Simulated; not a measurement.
# BH2+ (triplet): one geometry, many settings

What do other methods and options give for BH2+ (triplet) at this geometry, and how long do they take?

Program: an electronic-structure code, Gaussian basis. Level of theory: the settings change from run to run. These are calculated values, not measurements.

19 further runs of the same task are left out: 2 for a known fault of the program, 5 that didn't finish, 12 set aside as unsound or not needed.

## Step 1: The system

The geometry is a PBE0/def2-TZVP stationary point (not a proven minimum).

3 atoms, charge 1, spin multiplicity 3.

Atoms are counted from 1 here; the program's logs count them from 0.

Bond lengths: B1–H2 1.291 Å, B1–H3 1.291 Å. Angles: H2–B1–H3 66.8°.

## Step 2: CCSD(T) on UHF/x2c-TZVPPall

in.yaml

```yaml
crystal:
  periodic: [false, false, false]
  atoms:
    - {symbol: B, position_ang: [0.000000, 0.000000, -0.169375]}
    - {symbol: H, position_ang: [0.000000, 0.710556, 0.908347]}
    - {symbol: H, position_ang: [0.000000, -0.710556, 0.908347]}
basis:
  gaussian: {orbitals: x2c-TZVPPall}
total_charge: 1
magnetization: {spin_polarized: true, initial_magnetization: 2}
correlation: {method: ccsd_t, electrons: outside_noble_gas}
scf: {lower_state_search: light}
```

Started as:

```sh
$ dft run in.yaml --threads 1 --pin off --events-out ev --progress --plain --max-ram 2393MiB
```

What it wrote (excerpt; [...] marks lines left out):

```text
Functional definition: HF
  name "HF"
  cite "Fock, Z. Phys. 61, 126 (1930) doi:10.1007/BF01340294"
  parent pbe
[...]
341 factors; integrals over basis functions are off by at most 8.4e-4 eV
[...]
mean field -689.77370108 eV, -25.3487159694 hartree, gradient 1.7e-6 eV, S^2 2.008807; 1 other end points of the search recorded, 0 dependent functions left out
determinant -689.77370108 eV, -25.3487159694 hartree, with singles and doubles -691.68133543 eV, -25.4188202385 hartree
determinant -686.32514367 eV, -25.2219838220 hartree, with singles and doubles -688.40939646 eV, -25.2985786991 hartree
1 core orbitals not correlated: weight in the atoms' cores, before any rotation towards them, 1.000 or more for the frozen orbitals, at most 0.000 for the correlated occupied ones
reference -689.77370108 eV, -25.3487159694 hartree; 3, 1 occupied and 55, 57 virtual orbitals, 341 factors
second order -1.44596575 eV of doubles, -0.00000000 eV of singles
cycle   1  -1.84662075 eV  change   -1.6e-1 eV  update   1.6e-2
[...]
cycle   8  -1.85962938 eV  change    3.0e-6 eV  update   3.9e-6
perturbative correction -0.03903558 eV, -0.0014345310 hartree
Total energy: -691.67236604 eV, -25.4184906195 hartree
Relativity: scalar
```

Run time: 0.93 s. Hardware: 1 thread of Arm Neoverse V1, shared host.

From the report: ⟨S²⟩ of the determinant 2.009 (pure triplet: 2.00); correlation -1.8987 eV; T1 0.014; largest double amplitude 0.07.

## Step 3: CCSDT on UHF/STO-3G

in.yaml

```yaml
crystal:
  periodic: [false, false, false]
  atoms:
    - {symbol: B, position_ang: [0.000000, 0.000000, -0.169375]}
    - {symbol: H, position_ang: [0.000000, 0.710556, 0.908347]}
    - {symbol: H, position_ang: [0.000000, -0.710556, 0.908347]}
basis:
  gaussian: {orbitals: STO-3G}
total_charge: 1
magnetization: {spin_polarized: true, initial_magnetization: 2}
correlation: {method: ccsdt, electrons: valence, diis_vectors: 12}
scf: {lower_state_search: off}
output: {forces: true}
```

Same command.

What it wrote (excerpt; [...] marks lines left out):

```text
Functional definition: HF
  name "HF"
  cite "Fock, Z. Phys. 61, 126 (1930) doi:10.1007/BF01340294"
  parent pbe
[...]
92 factors; integrals over basis functions are off by at most 1.5e-8 eV
[...]
mean field -680.77418927 eV, -25.0179900104 hartree, gradient 2.3e-6 eV, S^2 2.006019; 0 other end points of the search recorded, 0 dependent functions left out
1 core orbitals not correlated: weight in the atoms' cores, before any rotation towards them, 1.000 or more for the frozen orbitals, at most 0.000 for the correlated occupied ones
reference -680.77418927 eV, -25.0179900104 hartree; 3, 1 occupied and 3, 5 virtual orbitals, 92 factors
second order -0.53882979 eV of doubles, -0.00000000 eV of singles
cycle   1  -0.74919475 eV  change   -2.1e-1 eV  update   4.3e-2
[...]
cycle  11  -0.92557099 eV  change   -2.8e-7 eV  update   8.6e-8
[...]
Total energy: -681.69976026 eV, -25.0520041169 hartree
Atom 0 at     0.000000     0.000000    -0.169375 Å, force     0.000000     0.000000    -0.403696 eV/Å
Atom 1 at     0.000000     0.710556     0.908347 Å, force    -0.000000     1.010831     0.201848 eV/Å
Atom 2 at     0.000000    -0.710556     0.908347 Å, force    -0.000000    -1.010831     0.201848 eV/Å
Dipole moment:    -0.000000    -0.000000     0.143211 e Å
Checks for a lower state left out: starts, cluster_reference, orbital_swaps, neighbouring_geometries, increment
```

It took 0.42 s on 1 thread of Arm Neoverse V1, shared host.

From the report: ⟨S²⟩ of the determinant 2.006 (pure triplet: 2.00); correlation -0.9256 eV; T1 0.011; largest double amplitude 0.09.

## Step 4: CCSDT(Q)/B/6-31G*

in.yaml

```yaml
crystal:
  periodic: [false, false, false]
  atoms:
    - {symbol: B, position_ang: [0.000000, 0.000000, -0.169375]}
    - {symbol: H, position_ang: [0.000000, 0.710556, 0.908347]}
    - {symbol: H, position_ang: [0.000000, -0.710556, 0.908347]}
basis:
  gaussian: {orbitals: "6-31G*"}
total_charge: 1
magnetization: {spin_polarized: false, initial_magnetization: 2}
hamiltonian: {xc: {name: r2SCAN}}
correlation: {method: ccsdt_q_b, electrons: all, diis_vectors: 4}
```

The command is unchanged.

What it wrote (excerpt; [...] marks lines left out):

```text
Functional definition: r2SCAN
  name "r2SCAN"
  cite "Furness, Kaplan, Ning, Perdew & Sun, J. Phys. Chem. Lett. 11, 8208 (2020) doi:10.1021/acs.jpclett.0c02405"
  cite "Furness, Kaplan, Ning, Perdew & Sun, J. Phys. Chem. Lett. 11, 9248 (2020) doi:10.1021/acs.jpclett.0c03077"
  parent r2scan
[...]
333 factors; integrals over basis functions are off by at most 8.8e-8 eV
[...]
mean field -692.78131668 eV, -25.4592438041 hartree, gradient 8.3e-6 eV, S^2 2.000000; 0 other end points of the search recorded, 0 dependent functions left out
[...]
reference -689.02080951 eV, -25.3210477145 hartree; 4, 2 occupied and 15, 17 virtual orbitals, 333 factors
second order -1.18625471 eV of doubles, -0.10518553 eV of singles
cycle   1  -1.54727149 eV  change   -2.6e-1 eV  update   4.1e-2
[...]
cycle  12  -1.70496061 eV  change   -3.1e-7 eV  update   2.2e-7
perturbative correction -0.00014542 eV, -0.0000053440 hartree
Total energy: -690.72591554 eV, -25.3837092051 hartree
```

Run time: 2.2 s. Hardware: 1 thread of Arm Neoverse V1, shared host.

From the report: correlation -1.7051 eV; T1 0.017; largest double amplitude 0.08. The orbitals are Kohn-Sham ones, so correlation energy and T1 don't compare with those on Hartree-Fock orbitals.

## Step 5: CISDT/def2-mTZVP

in.yaml

```yaml
crystal:
  periodic: [false, false, false]
  atoms:
    - {symbol: B, position_ang: [0.000000, 0.000000, -0.169375]}
    - {symbol: H, position_ang: [0.000000, 0.710556, 0.908347]}
    - {symbol: H, position_ang: [0.000000, -0.710556, 0.908347]}
basis:
  gaussian: {orbitals: def2-mTZVP}
total_charge: 1
magnetization: {spin_polarized: false, initial_magnetization: 2}
correlation: {active_space: {ras: {orbitals: [1, 2, 21], electrons: 4, max_holes: 3, max_particles: 3}, fixed_orbitals: true}}
```

Launched as before.

What it wrote:

```text
Functional definition: HF
  name "HF"
  cite "Fock, Z. Phys. 61, 126 (1930) doi:10.1007/BF01340294"
  parent pbe
  exchange = exact_x
  correlation = 0
247 factors; integrals over basis functions are off by at most 9.3e-4 eV
mean field evaluation 1: about -688.4896 eV, gradient 6.9e0 eV
mean field evaluation 2: about -688.4907 eV, gradient 6.9e0 eV
mean field evaluation 4: about -689.1941 eV, gradient 6.9e-1 eV
mean field evaluation 8: about -689.2022 eV, gradient 8.9e-4 eV
mean field -689.20217747 eV, -25.3277128640 hartree, gradient 1.6e-6 eV, S^2 2.000000; 0 other end points of the search recorded, 0 dependent functions left out
reference -689.20217747 eV, -25.3277128640 hartree; 4, 2 occupied and 21, 23 virtual orbitals, 247 factors
state -690.71578806 eV, -25.3833370273 hartree
Total energy: -690.71578806 eV, -25.3833370273 hartree
```

Wall time 0.6 s (1 thread of Arm Neoverse V1, shared host).

From the report: 9,192 determinants.

## Step 6: HF/def2-SVP

in.yaml

```yaml
crystal:
  periodic: [false, false, false]
  atoms:
    - {symbol: B, position_ang: [0.000000, 0.000000, -0.169375]}
    - {symbol: H, position_ang: [0.000000, 0.710556, 0.908347]}
    - {symbol: H, position_ang: [0.000000, -0.710556, 0.908347]}
basis:
  gaussian: {orbitals: def2-SVP, fitting: {mean_field: def2-universal-jkfit}, point_charges: [{charge: 1.00, position_ang: [3.426, 0.340, 0.021]}]}
total_charge: 1
magnetization: {spin_polarized: false, initial_magnetization: 2}
hamiltonian: {xc: hf}
scf: {lower_state_search: off}
output: {orbitals: {seedname: orbitals}}
```

The command is unchanged.

What it wrote:

```text
Functional definition: HF
  name "HF"
  cite "Fock, Z. Phys. 61, 126 (1930) doi:10.1007/BF01340294"
  parent pbe
  exchange = exact_x
  correlation = 0
these checks for a lower state are left out or cut short: stability, starts, cluster_reference, orbital_swaps, neighbouring_geometries, increment
111 factors; integrals over basis functions are off by at most 3.4e-1 eV
mean field evaluation 1: about -683.9248 eV, gradient 6.8e0 eV
mean field evaluation 2: about -684.5017 eV, gradient 2.3e0 eV
mean field evaluation 4: about -684.6034 eV, gradient 1.6e-1 eV
mean field -684.60386831 eV, -25.1587281194 hartree, gradient 1.6e-6 eV, S^2 2.000000; 0 other end points of the search recorded, 0 dependent functions left out
reference -684.60386831 eV, -25.1587281194 hartree; 4, 2 occupied and 20, 22 virtual orbitals, 111 factors
Total energy: -684.60386831 eV, -25.1587281194 hartree
Checks for a lower state left out: stability, starts, cluster_reference, orbital_swaps, neighbouring_geometries, increment
```

Wall time 0.09 s (1 thread of Arm Neoverse V1, shared host).

## Step 7: The runs in one table

```
                                 level         correlated  functions  energy (eV)    time
           CCSD(T) on UHF/x2c-TZVPPall  outside noble gas         59    -691.6724  0.93 s
                   CCSDT on UHF/STO-3G            valence          7    -681.6998  0.42 s
CCSDT(Q)/B/6-31G* (on r2SCAN orbitals)                all         19    -690.7259   2.2 s
                      CISDT/def2-mTZVP  outside noble gas         25    -690.7158   0.6 s
   HF/def2-SVP (beside a point charge)                            24    -684.6039  0.09 s
```

## Step 8: Results

| quantity | value |
| --- | --- |
| runs | 5 |
| quickest | HF/def2-SVP (beside a point charge), 0.09 s |
| slowest | CCSDT(Q)/B/6-31G* (on r2SCAN orbitals), 2.2 s |

What this shows: Total energies in different bases, with other cores or another treatment of relativity can't be set against each other. CCSDT(Q)/B/6-31G* (on r2SCAN orbitals) took 25 times as long as HF/def2-SVP (beside a point charge); the jobs differ in more than the method.
